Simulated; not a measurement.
**P₂ (triplet): the correlation ladder at distance P1–P2 = 2.891 Å, 6-31G**

How much of the correlation energy of P₂ (triplet) does each wave-function method recover here?

The runs use an electronic-structure code, Gaussian basis; 6-31G, core rule «outside noble gas», up to 10 orbitals frozen.

Plan: UHF; CCSD(T) on ROHF; CCSD(T) on UHF; BCCD(T) on ROHF; CISD; CCSDT(Q) on ROHF; CCSDT(Q) on UHF; CISDTQ; CCSDTQ on ROHF; CCSDTQ on UHF; CASSCF and MRCISD+Q, 4 electrons in 4 orbitals; CASSCF and NEVPT2, 4 electrons in 4 orbitals; CASSCF and MRCISD+Q, 10 electrons in 8 orbitals; CASSCF and NEVPT2, 10 electrons in 8 orbitals; Full CI.

33 further runs of the same task are left out: 10 for a known fault of the program, 23 that didn't finish.

## Step 1: What is computed

The geometry derives from a PBE0/def2-TZVP stationary point (not a proven minimum). One bond is set to the value named and the two fragments are kept rigid.

2 atoms, charge 0, spin multiplicity 3.

Atoms are counted from 1 here; the program's logs count them from 0.

No contacts short enough for the rule that draws bonds.

In the tables R marks a restricted open-shell determinant and U an unrestricted one; 'pair' is the active space of 4 electrons in 4 orbitals; 'valence' is the active space of 10 electrons in 8 orbitals; energies count from the table's Hartree-Fock row.

## Step 2: UHF

The input, in.yaml:

```yaml
crystal:
  periodic: [false, false, false]
  atoms:
    - {symbol: P, position_ang: [0.000000, 0.000000, 0.000000]}
    - {symbol: P, position_ang: [0.000000, 0.000000, 2.891000]}
basis:
  gaussian: {orbitals: 6-31G}
magnetization: {spin_polarized: true, initial_magnetization: 2}
hamiltonian: {xc: hf}
output: {orbitals: {seedname: orbitals}}
```

On the command line:

```bash
$ dft run in.yaml --threads 1 --pin off --events-out ev --progress --plain --max-ram 2393MiB
```

What it wrote:

```text
Functional definition: HF
  name "HF"
  cite "Fock, Z. Phys. 61, 126 (1930) doi:10.1007/BF01340294"
  parent pbe
  exchange = exact_x
  correlation = 0
280 factors; integrals over basis functions are off by at most 1.3e-4 eV
mean field evaluation 1: about -18536.2820 eV, gradient 3.1e0 eV
mean field evaluation 2: about -18536.2848 eV, gradient 3.1e0 eV
mean field evaluation 4: about -18536.4268 eV, gradient 2.4e-1 eV
mean field evaluation 8: about -18536.4280 eV, gradient 2.4e-2 eV
mean field evaluation 16: about -18536.4278 eV, gradient 1.3e-5 eV
mean field evaluation 32: about -18539.9816 eV, gradient 6.9e-1 eV
mean field evaluation 64: about -18538.7048 eV, gradient 4.8e-1 eV
mean field evaluation 96: about -18539.3310 eV, gradient 6.7e-1 eV
mean field evaluation 128: about -18536.1900 eV, gradient 1.9e0 eV
mean field evaluation 160: about -18537.2023 eV, gradient 7.0e0 eV
mean field -18539.98534513 eV, -681.3318945801 hartree, gradient 6.1e-6 eV, S^2 3.628613; 12 other end points of the search recorded, 0 dependent functions left out
reference -18539.98534513 eV, -681.3318945801 hartree; 16, 14 occupied and 10, 12 virtual orbitals, 280 factors
Total energy: -18539.98534513 eV, -681.3318945801 hartree
```

Run time: 0.72 s. Hardware: 1 thread of Arm Neoverse V1, shared host.

From the report: ⟨S²⟩ of the determinant 3.629 (pure triplet: 2.00). The determinant is far from a pure spin state, so its energy mixes those of several spin states (harmless only where they are near-degenerate, as at dissociation).

## Step 3: CCSD(T) on ROHF

The input, in.yaml:

```yaml
crystal:
  periodic: [false, false, false]
  atoms:
    - {symbol: P, position_ang: [0.000000, 0.000000, 0.000000]}
    - {symbol: P, position_ang: [0.000000, 0.000000, 2.891000]}
basis:
  gaussian: {orbitals: 6-31G}
magnetization: {spin_polarized: false, initial_magnetization: 2}
correlation: {method: ccsd_t, electrons: outside_noble_gas}
```

The command is unchanged.

What it wrote (excerpt; [...] marks lines left out):

```text
Functional definition: HF
  name "HF"
  cite "Fock, Z. Phys. 61, 126 (1930) doi:10.1007/BF01340294"
  parent pbe
[...]
280 factors; integrals over basis functions are off by at most 1.3e-4 eV
[...]
mean field -18537.93819574 eV, -681.2566632278 hartree, gradient 2.5e-6 eV, S^2 2.000000; 30 other end points of the search recorded, 0 dependent functions left out
[...]
determinant -18537.93819574 eV, -681.2566632278 hartree, with singles and doubles -18540.70566803 eV, -681.3583659585 hartree
determinant -18537.23277235 eV, -681.2307393963 hartree, with singles and doubles -18541.50990304 eV, -681.3879210498 hartree
determinant -18537.06104283 eV, -681.2244284527 hartree, with singles and doubles -18541.67165080 eV, -681.3938651706 hartree
determinant -18537.06104283 eV, -681.2244284527 hartree, with singles and doubles -18541.67165508 eV, -681.3938653278 hartree
[...]
determinant -18537.06104283 eV, -681.2244284527 hartree, with singles and doubles -18542.70829695 eV, -681.4319612138 hartree
determinant -18537.06104283 eV, -681.2244284527 hartree, with singles and doubles -18542.70828554 eV, -681.4319607946 hartree
[...]
unrestricted determinant -18539.98534513 eV, -681.3318945801 hartree, S^2 3.6286
10 core orbitals not correlated: weight in the atoms' cores, before any rotation towards them, 1.000 or more for the frozen orbitals, at most 0.000 for the correlated occupied ones
reference -18537.06104283 eV, -681.2244284527 hartree; 6, 4 occupied and 10, 12 virtual orbitals, 280 factors
second order -4.24498291 eV of doubles, -0.00746179 eV of singles
cycle   1  -3.68783531 eV  change   -5.4e-1 eV  update   1.0e-1
[...]
cycle  27  -5.64722520 eV  change    3.4e-6 eV  update   4.3e-7
perturbative correction -1.20861738 eV, -0.0444158695 hartree
WARN: the results are in doubt because among natural orbitals full CI differs from the method by +1.706 eV
Total energy: -18543.91688541 eV, -681.4763760204 hartree
In doubt: among natural orbitals full CI differs from the method by +1.706 eV
```

It took 4.2 s on 1 thread of Arm Neoverse V1, shared host.

From the report: correlation -6.8558 eV; T1 0.028; largest double amplitude 1.00. The program marks this result as in doubt; its last lines say why.

## Step 4: CCSD(T) on UHF

Changes to in.yaml since step 3:

```diff
@@ -7,3 +7,3 @@
   gaussian: {orbitals: 6-31G}
-magnetization: {spin_polarized: false, initial_magnetization: 2}
+magnetization: {spin_polarized: true, initial_magnetization: 2}
 correlation: {method: ccsd_t, electrons: outside_noble_gas}
```

Same command.

What it wrote (excerpt; [...] marks lines left out):

```text
Functional definition: HF
  name "HF"
  cite "Fock, Z. Phys. 61, 126 (1930) doi:10.1007/BF01340294"
  parent pbe
[...]
280 factors; integrals over basis functions are off by at most 1.3e-4 eV
[...]
mean field -18539.98534513 eV, -681.3318945801 hartree, gradient 2.9e-6 eV, S^2 3.628613; 37 other end points of the search recorded, 0 dependent functions left out
determinant -18539.98534513 eV, -681.3318945801 hartree, with singles and doubles -18541.92309666 eV, -681.4031056354 hartree
determinant -18539.12385242 eV, -681.3002353069 hartree, with singles and doubles -18541.82386237 eV, -681.3994588425 hartree
determinant -18539.00972171 eV, -681.2960410808 hartree, with singles and doubles -18539.84477790 eV, -681.3267288298 hartree
determinant -18538.74160830 eV, -681.2861880945 hartree, with singles and doubles -18540.72688013 eV, -681.3591454886 hartree
[...]
determinant -18539.11194559 eV, -681.2997977390 hartree, with singles and doubles -18541.83476864 eV, -681.3998596404 hartree
determinant -18537.07378557 eV, -681.2248967399 hartree, with singles and doubles -18541.66823019 eV, -681.3937394654 hartree
10 core orbitals not correlated: weight in the atoms' cores, before any rotation towards them, 1.000 or more for the frozen orbitals, at most 0.000 for the correlated occupied ones
reference -18539.98534513 eV, -681.3318945801 hartree; 6, 4 occupied and 10, 12 virtual orbitals, 280 factors
second order -0.92043388 eV of doubles, -0.00000000 eV of singles
cycle   1  -2.35578396 eV  change    3.2e-6 eV  update   4.7e-6
[...]
cycle   6  -2.35575350 eV  change    2.0e-6 eV  update   8.6e-7
perturbative correction -0.34622977 eV, -0.0127237092 hartree
WARN: the results are in doubt because among natural orbitals the method converges to other amplitudes
Total energy: -18542.68732839 eV, -681.4311906335 hartree
In doubt: among natural orbitals the method converges to other amplitudes
```

It took 11 s on 1 thread of Arm Neoverse V1, shared host.

From the report: ⟨S²⟩ of the determinant 3.629 (pure triplet: 2.00); correlation -2.7020 eV; T1 0.085; largest double amplitude 0.80. The determinant is far from a pure spin state, so its energy mixes those of several spin states (harmless only where they are near-degenerate, as at dissociation). Mind the lines of doubt at the end of the log.

## Step 5: BCCD(T) on ROHF

The input, in.yaml:

```yaml
crystal:
  periodic: [false, false, false]
  atoms:
    - {symbol: P, position_ang: [0.000000, 0.000000, 0.000000]}
    - {symbol: P, position_ang: [0.000000, 0.000000, 2.891000]}
basis:
  gaussian: {orbitals: 6-31G}
magnetization: {spin_polarized: false, initial_magnetization: 2}
correlation: {method: bccd_t, electrons: outside_noble_gas}
```

Launched as before.

What it wrote (excerpt; [...] marks lines left out):

```text
Functional definition: HF
  name "HF"
  cite "Fock, Z. Phys. 61, 126 (1930) doi:10.1007/BF01340294"
  parent pbe
[...]
280 factors; integrals over basis functions are off by at most 1.3e-4 eV
[...]
mean field -18537.93819574 eV, -681.2566632278 hartree, gradient 2.5e-6 eV, S^2 2.000000; 30 other end points of the search recorded, 0 dependent functions left out
[...]
determinant -18537.93819574 eV, -681.2566632278 hartree, with singles and doubles -18540.70566803 eV, -681.3583659585 hartree
determinant -18537.23277235 eV, -681.2307393963 hartree, with singles and doubles -18541.50990304 eV, -681.3879210498 hartree
determinant -18537.06104283 eV, -681.2244284527 hartree, with singles and doubles -18541.67165080 eV, -681.3938651706 hartree
determinant -18537.06104283 eV, -681.2244284527 hartree, with singles and doubles -18541.67165508 eV, -681.3938653278 hartree
[...]
determinant -18537.06104283 eV, -681.2244284527 hartree, with singles and doubles -18542.70829695 eV, -681.4319612138 hartree
determinant -18537.06104283 eV, -681.2244284527 hartree, with singles and doubles -18542.70828554 eV, -681.4319607946 hartree
[...]
unrestricted determinant -18539.98534513 eV, -681.3318945801 hartree, S^2 3.6286
10 core orbitals not correlated: weight in the atoms' cores, before any rotation towards them, 1.000 or more for the frozen orbitals, at most 0.000 for the correlated occupied ones
reference -18537.06104283 eV, -681.2244284527 hartree; 6, 4 occupied and 10, 12 virtual orbitals, 280 factors
second order -4.24498291 eV of doubles, -0.00746179 eV of singles
cycle   1  -3.72011234 eV  change   -5.7e-1 eV  update   1.0e-1
[...]
cycle  29  -5.78872347 eV  change    6.3e-6 eV  update   4.6e-7
perturbative correction -1.29148649 eV, -0.0474612530 hartree
WARN: the results are in doubt because among natural orbitals full CI differs from the method by +1.769 eV
Total energy: -18544.14125278 eV, -681.4846213694 hartree
In doubt: among natural orbitals full CI differs from the method by +1.769 eV
```

Wall time 4.5 s (1 thread of Arm Neoverse V1, shared host).

From the report: correlation -7.0802 eV; largest double amplitude 1.09. The program marks this result as in doubt; its last lines say why.

## Step 6: CISD

Changes to in.yaml since step 5:

```diff
@@ -8,2 +8,2 @@
 magnetization: {spin_polarized: false, initial_magnetization: 2}
-correlation: {method: bccd_t, electrons: outside_noble_gas}
+correlation: {active_space: {ras: {orbitals: [4, 2, 10], electrons: 10, max_holes: 2, max_particles: 2}, fixed_orbitals: true}}
```

Same command.

What it wrote (excerpt; [...] marks lines left out):

```text
Functional definition: HF
  name "HF"
  cite "Fock, Z. Phys. 61, 126 (1930) doi:10.1007/BF01340294"
  parent pbe
[...]
280 factors; integrals over basis functions are off by at most 1.3e-4 eV
[...]
mean field -18537.93819574 eV, -681.2566632278 hartree, gradient 2.5e-6 eV, S^2 2.000000; 17 other end points of the search recorded, 0 dependent functions left out
reference -18537.93819574 eV, -681.2566632278 hartree; 16, 14 occupied and 10, 12 virtual orbitals, 280 factors
state -18540.68699105 eV, -681.3576795919 hartree
Total energy: -18540.68699105 eV, -681.3576795919 hartree
```

Run time: 1.3 s. Hardware: 1 thread of Arm Neoverse V1, shared host.

From the report: 3,650 determinants.

## Step 7: CCSDT(Q) on ROHF

Changes to in.yaml since step 6:

```diff
@@ -8,2 +8,2 @@
 magnetization: {spin_polarized: false, initial_magnetization: 2}
-correlation: {active_space: {ras: {orbitals: [4, 2, 10], electrons: 10, max_holes: 2, max_particles: 2}, fixed_orbitals: true}}
+correlation: {method: ccsdt_q, electrons: outside_noble_gas}
```

Launched as before.

What it wrote (excerpt; [...] marks lines left out):

```text
Functional definition: HF
  name "HF"
  cite "Fock, Z. Phys. 61, 126 (1930) doi:10.1007/BF01340294"
  parent pbe
[...]
488 factors; integrals over basis functions are off by at most 4.0e-8 eV
[...]
mean field -18537.93832744 eV, -681.2566680674 hartree, gradient 2.5e-6 eV, S^2 2.000000; 29 other end points of the search recorded, 0 dependent functions left out
[...]
determinant -18537.93832744 eV, -681.2566680674 hartree, with singles and doubles -18540.70577373 eV, -681.3583698429 hartree
determinant -18537.23293301 eV, -681.2307453005 hartree, with singles and doubles -18541.50996504 eV, -681.3879233283 hartree
determinant -18537.06117053 eV, -681.2244331455 hartree, with singles and doubles -18541.67168147 eV, -681.3938662974 hartree
determinant -18537.06117053 eV, -681.2244331455 hartree, with singles and doubles -18541.67168668 eV, -681.3938664889 hartree
[...]
determinant -18537.06117053 eV, -681.2244331455 hartree, with singles and doubles -18542.70823869 eV, -681.4319590727 hartree
determinant -18537.06117053 eV, -681.2244331455 hartree, with singles and doubles -18542.70822570 eV, -681.4319585953 hartree
[...]
unrestricted determinant -18539.98549008 eV, -681.3318999070 hartree, S^2 3.6286
10 core orbitals not correlated: weight in the atoms' cores, before any rotation towards them, 1.000 or more for the frozen orbitals, at most 0.000 for the correlated occupied ones
reference -18537.06117053 eV, -681.2244331455 hartree; 6, 4 occupied and 10, 12 virtual orbitals, 488 factors
second order -4.24504986 eV of doubles, -0.00746205 eV of singles
cycle   1  -3.68783567 eV  change   -5.4e-1 eV  update   1.1e-1
[...]
cycle  46  -6.53848504 eV  change    4.2e-8 eV  update   1.0e-7
perturbative correction 1.76557671 eV, 0.0648837474 hartree
WARN: the results are in doubt because among natural orbitals full CI differs from the method by -0.791 eV
Total energy: -18541.83407886 eV, -681.3998342915 hartree
In doubt: among natural orbitals full CI differs from the method by -0.791 eV
```

Wall time 14 s (1 thread of Arm Neoverse V1, shared host).

From the report: correlation -4.7729 eV; T1 0.031; largest double amplitude 1.47. Mind the lines of doubt at the end of the log.

## Step 8: CCSDT(Q) on UHF

Changes to in.yaml since step 7:

```diff
@@ -7,3 +7,3 @@
   gaussian: {orbitals: 6-31G}
-magnetization: {spin_polarized: false, initial_magnetization: 2}
+magnetization: {spin_polarized: true, initial_magnetization: 2}
 correlation: {method: ccsdt_q, electrons: outside_noble_gas}
```

Launched as before.

What it wrote (excerpt; [...] marks lines left out):

```text
Functional definition: HF
  name "HF"
  cite "Fock, Z. Phys. 61, 126 (1930) doi:10.1007/BF01340294"
  parent pbe
[...]
488 factors; integrals over basis functions are off by at most 4.0e-8 eV
[...]
mean field -18539.98549008 eV, -681.3318999070 hartree, gradient 2.8e-6 eV, S^2 3.628624; 37 other end points of the search recorded, 0 dependent functions left out
determinant -18539.98549008 eV, -681.3318999070 hartree, with singles and doubles -18541.92318109 eV, -681.4031087380 hartree
determinant -18539.12402256 eV, -681.3002415593 hartree, with singles and doubles -18541.82392927 eV, -681.3994613011 hartree
determinant -18539.00990803 eV, -681.2960479278 hartree, with singles and doubles -18539.84493031 eV, -681.3267344308 hartree
determinant -18538.74175607 eV, -681.2861935252 hartree, with singles and doubles -18540.72698668 eV, -681.3591494045 hartree
[...]
determinant -18539.11209246 eV, -681.2998031363 hartree, with singles and doubles -18541.83484087 eV, -681.3998622947 hartree
determinant -18537.07391398 eV, -681.2249014589 hartree, with singles and doubles -18541.66825630 eV, -681.3937404248 hartree
10 core orbitals not correlated: weight in the atoms' cores, before any rotation towards them, 1.000 or more for the frozen orbitals, at most 0.000 for the correlated occupied ones
reference -18539.98549008 eV, -681.3318999070 hartree; 6, 4 occupied and 10, 12 virtual orbitals, 488 factors
second order -0.92044016 eV of doubles, -0.00000000 eV of singles
cycle   1  -1.18416258 eV  change   -2.6e-1 eV  update   7.2e-2
[...]
cycle  14  -2.94713939 eV  change    4.3e-7 eV  update   1.3e-7
perturbative correction -0.00768317 eV, -0.0002823514 hartree
WARN: the results are in doubt because among natural orbitals full CI differs from the method by +0.306 eV
Total energy: -18542.94031265 eV, -681.4404876335 hartree
In doubt: among natural orbitals full CI differs from the method by +0.306 eV
```

Wall time 20 s (1 thread of Arm Neoverse V1, shared host).

From the report: ⟨S²⟩ of the determinant 3.629 (pure triplet: 2.00); correlation -2.9548 eV; T1 0.151; largest double amplitude 1.36. The determinant is far from a pure spin state, so its energy mixes those of several spin states (harmless only where they are near-degenerate, as at dissociation). Mind the lines of doubt at the end of the log.

## Step 9: CISDTQ

The input, in.yaml:

```yaml
crystal:
  periodic: [false, false, false]
  atoms:
    - {symbol: P, position_ang: [0.000000, 0.000000, 0.000000]}
    - {symbol: P, position_ang: [0.000000, 0.000000, 2.891000]}
basis:
  gaussian: {orbitals: 6-31G}
magnetization: {spin_polarized: false, initial_magnetization: 2}
correlation: {active_space: {ras: {orbitals: [4, 2, 10], electrons: 10, max_holes: 4, max_particles: 4}, fixed_orbitals: true}}
```

Launched as before.

What it wrote (excerpt; [...] marks lines left out):

```text
Functional definition: HF
  name "HF"
  cite "Fock, Z. Phys. 61, 126 (1930) doi:10.1007/BF01340294"
  parent pbe
[...]
280 factors; integrals over basis functions are off by at most 1.3e-4 eV
[...]
mean field -18537.93819574 eV, -681.2566632278 hartree, gradient 2.5e-6 eV, S^2 2.000000; 17 other end points of the search recorded, 0 dependent functions left out
reference -18537.93819574 eV, -681.2566632278 hartree; 16, 14 occupied and 10, 12 virtual orbitals, 280 factors
state -18542.53295086 eV, -681.4255173638 hartree
Total energy: -18542.53295086 eV, -681.4255173638 hartree
```

Wall time 7.5 s (1 thread of Arm Neoverse V1, shared host).

From the report: 323,818 determinants.

## Step 10: CCSDTQ on ROHF

Changes to in.yaml since step 9:

```diff
@@ -8,2 +8,2 @@
 magnetization: {spin_polarized: false, initial_magnetization: 2}
-correlation: {active_space: {ras: {orbitals: [4, 2, 10], electrons: 10, max_holes: 4, max_particles: 4}, fixed_orbitals: true}}
+correlation: {method: ccsdtq, electrons: outside_noble_gas}
```

Launched as before.

What it wrote (excerpt; [...] marks lines left out):

```text
Functional definition: HF
  name "HF"
  cite "Fock, Z. Phys. 61, 126 (1930) doi:10.1007/BF01340294"
  parent pbe
[...]
488 factors; integrals over basis functions are off by at most 4.0e-8 eV
[...]
mean field -18537.93832744 eV, -681.2566680674 hartree, gradient 2.5e-6 eV, S^2 2.000000; 29 other end points of the search recorded, 0 dependent functions left out
[...]
determinant -18537.93832744 eV, -681.2566680674 hartree, with singles and doubles -18540.70577373 eV, -681.3583698429 hartree
determinant -18537.23293301 eV, -681.2307453005 hartree, with singles and doubles -18541.50996504 eV, -681.3879233283 hartree
determinant -18537.06117053 eV, -681.2244331455 hartree, with singles and doubles -18541.67168147 eV, -681.3938662974 hartree
determinant -18537.06117053 eV, -681.2244331455 hartree, with singles and doubles -18541.67168668 eV, -681.3938664889 hartree
[...]
determinant -18537.23293301 eV, -681.2307453005 hartree, with singles and doubles -18542.03289930 eV, -681.4071408081 hartree
determinant -18537.06117053 eV, -681.2244331455 hartree, with singles and doubles -18542.70823869 eV, -681.4319590727 hartree
determinant -18537.06117053 eV, -681.2244331455 hartree, with singles and doubles -18542.70822570 eV, -681.4319585953 hartree
[...]
unrestricted determinant -18539.98549008 eV, -681.3318999070 hartree, S^2 3.6286
10 core orbitals not correlated: weight in the atoms' cores, before any rotation towards them, 1.000 or more for the frozen orbitals, at most 0.000 for the correlated occupied ones
reference -18537.06117053 eV, -681.2244331455 hartree; 6, 4 occupied and 10, 12 virtual orbitals, 488 factors
second order -4.24504986 eV of doubles, -0.00746205 eV of singles
cycle   1  -3.68783472 eV  change   -5.4e-1 eV  update   1.1e-1
[...]
cycle  54  -5.56240248 eV  change    2.4e-7 eV  update   2.2e-7
WARN: these amplitudes may be one of several solutions (largest doubles amplitude 1.00, level shift 3.51 eV)
Total energy: -18542.62357301 eV, -681.4288476663 hartree
```

Run time: 1.9 min. Hardware: 1 thread of Arm Neoverse V1, shared host; peak memory 0.54 GiB.

From the report: correlation -5.5624 eV; T1 0.026; largest double amplitude 1.00. The report flags that the cluster equations may have other roots.

[end of part 1 of 2]
